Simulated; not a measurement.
Equilibrium lattice constant a of some elemental solids other than molecular ones

Method: rVV10 (PAW). References are measured values corrected to a static lattice or taken at low temperature (these still hold zero-point motion). The table is a random draw of 6 from 28 solids with such references.

Values in Å.

```json
[
 {"solid": "fcc Pd", "reference": "3.876", "rVV10": "3.978", "error (%)": "+2.63"},
 {"solid": "bcc W", "reference": "3.16", "rVV10": "3.203", "error (%)": "+1.36"},
 {"solid": "fcc Ni", "reference": "3.508", "rVV10": "3.539", "error (%)": "+0.88"},
 {"solid": "fcc Ir", "reference": "3.831", "rVV10": "3.909", "error (%)": "+2.04"},
 {"solid": "bcc Ba", "reference": "4.995", "rVV10": "4.921", "error (%)": "-1.48"},
 {"solid": "fcc Ag", "reference": "4.062", "rVV10": "4.167", "error (%)": "+2.58"}
]
```

Over these 6 solids the mean error is +1.34 %, the mean absolute error 1.83 % (median 1.76 %), and the worst case fcc Pd at +2.63 %; the value is above the reference in 5 of 6 cases. Over all 28 the mean error is +0.68 % and the mean absolute error 1.76 % (median 1.56 %).

All these references are brought to a static lattice.

Spin–orbit coupling is left out, also for the solids with elements from indium on (bcc W, fcc Ir, bcc Ba); its size isn't shown.

Differences are worked out from the printed values.

The program's density-functional and Hartree–Fock values are scalar-relativistic unless marked +SOC, with PAW data made under PBE.

The program's runs of these crystals have no spin polarisation, but for fcc Ni.

Density-functional runs with spin start from parallel moments for fcc Ni.

Not in this set, of the elemental solids other than molecular ones with a reference value in our tables and a result at some level: 19 for a reference at room or unstated temperature (hcp Be, hcp Cd, hcp Co, hcp Hf, body-centred tetragonal In and 14 more); 4 for a high-temperature or high-pressure phase (β-phase Mn, bcc Ti, bcc Tl, bcc Zr); 1 for a magnetic order that the level lost (rVV10) (antiferromagnetic bcc Cr). These can be a level's worst cases. At least 1 more with a reference value is held back for tests. Layered and molecular crystals are counted apart. The metals Ce to Yb are counted apart.

References as tabulated in Mejia-Rodriguez and Trickey (2018), arXiv:1807.09216; Csonka et al. (2009), arXiv:0903.4037.
